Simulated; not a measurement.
**HfO2, first-principles data**

HfO2:
```
HfO2
1.0
    5.09648     0.00000     0.00000
    0.00000     5.17804     0.00000
   -0.88063     0.00000     5.19682
Hf O
4 8
Direct
  0.27715   0.45704   0.70818
  0.72285   0.54296   0.29182
  0.72285   0.95704   0.79182
  0.27715   0.04296   0.20818
  0.44714   0.74181   0.98002
  0.55286   0.25819   0.01998
  0.55286   0.24181   0.51998
  0.44714   0.75819   0.48002
  0.07128   0.33744   0.34077
  0.92872   0.66256   0.65923
  0.92872   0.83744   0.15923
  0.07128   0.16256   0.84077
```

Space group P2_1/c (No. 14); conventional cell a = 5.096 Å, b = 5.178 Å, c = 5.271 Å, α = γ = 90.00°, β = 99.62°.

Method: plane-wave PAW PBEsol. Structure relaxed to zero pressure with the same functional. Other levels are named where they apply.

**Cell and energy**

Volume per atom: 11.43 Å³
Density: 10.19 g/cm³
Formation energy from the elements (no fitted shifts): -3.52 eV/atom

**Electronic structure**

- Band gap: 3.97 eV (indirect)
- Valence-band maximum: at Γ
- Conduction-band minimum: at Y2 (k = 0.500, 0.000, 0.000 in fractions of the reciprocal vectors)
- Smallest direct gap on the standard path: 4.07 eV
- Electron effective mass: 0.97, 0.97, 3.4 mₑ (principal values)
- Hole effective mass: 1.9 along y, 2.5 along z (mₑ)
- Gap with spin–orbit coupling: 3.97 eV

**Mechanics**

- Elastic constants (relaxed ions, GPa) = C11 = 325, C22 = 422, C33 = 270, C12 = 173, C13 = 95.1, C23 = 160, C44 = 94.0, C55 = 95.7, C66 = 140, C15 = 48.0, C25 = -8.4, C35 = 13.0, C46 = -9.9
- Mechanical stability = stable (all eigenvalues of C positive)
- Hill bulk and shear moduli = 196 and 101 GPa
- Young's modulus = 258 GPa
- Poisson's ratio = 0.28
- Debye temperature from the elastic constants = 463 K

**Dielectric response**

- Electronic dielectric constant ε∞ (DFPT) = 5.04 (xx), 5.07 (yy), 4.75 (zz)
- Born charges (a third of the trace) = Hf +5.15, O -2.60 to -2.55 e

Measured values beside these (the calculation is for a static lattice, so differences also hold thermal and zero-point effects unless the basis says static lattice):

| quantity | measured | PBEsol | basis and source |
|---|---|---|---|
| gap (eV) | 5.70 | 3.97 (3.97 with spin–orbit coupling) | temperature not stated; as given in Kamal Choudhary, Qin Zhang, Andrew C.E. Reid et al., Scientific Data (2018), arXiv:1804.01032 |

Symmetry was held in the PBEsol relaxation. No spin polarisation was allowed. The references are the lowest solids computed at this level, not always the standard phases (solids in place of the gases). Scalar-relativistic: spin–orbit coupling is off unless named, which matters more the heavier the elements.

Potentials: the earlier of the program's two PAW sets. The files were generated under PBE; for other functionals the program regenerates the frozen cores, and for LDA and PBEsol the local potential too.
